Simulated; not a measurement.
Results of r²SCANh (PAW) for LiTaO3 (R3c, No. 161).

Numerical settings: plane-wave cutoff 520 eV, 6×6×6 k mesh, Fermi–Dirac smearing 0.01 eV, scalar-relativistic PAW data made under PBE.

Cell (measured lattice):

```cif
data_Li6O18Ta6
_chemical_formula_sum 'Li6 Ta6 O18'
_space_group_name_H-M_alt 'R3c :H'
_space_group_IT_number 161
_space_group_name_Hall 'R 3 -2"c'
_cell_length_a 5.15400
_cell_length_b 5.15400
_cell_length_c 13.78300
_cell_angle_alpha 90.000
_cell_angle_beta 90.000
_cell_angle_gamma 120.000
loop_
_atom_site_label
_atom_site_type_symbol
_atom_site_symmetry_multiplicity
_atom_site_Wyckoff_symbol
_atom_site_fract_x
_atom_site_fract_y
_atom_site_fract_z
_atom_site_occupancy
Li1 Li 6 a 0.00000 0.00000 0.28080 1
Ta1 Ta 6 a 0.00000 0.00000 0.00090 1
O1 O 18 b 0.04940 0.34330 0.06980 1
```
(The calculation used a cell of 10 atoms; values per cell refer to that cell.)

Task: What does this level give for the band gap and smallest direct gap on the k points sampled?

Result: 
band gap: 5.19 eV
smallest direct gap on the k points sampled: 5.22 eV

Measured, for comparison: band gap 3.93 eV (temperature not stated, no zero-point or thermal correction, experimental column, as cited; as tabulated in Simsek et al. (2012), arXiv:1204.4024).

Note: cell and atoms aren't relaxed at this level (largest force component 0.06 eV/Å, pressure -1.9 GPa).

Spin–orbit coupling is not included.

Computed values are for the static lattice.
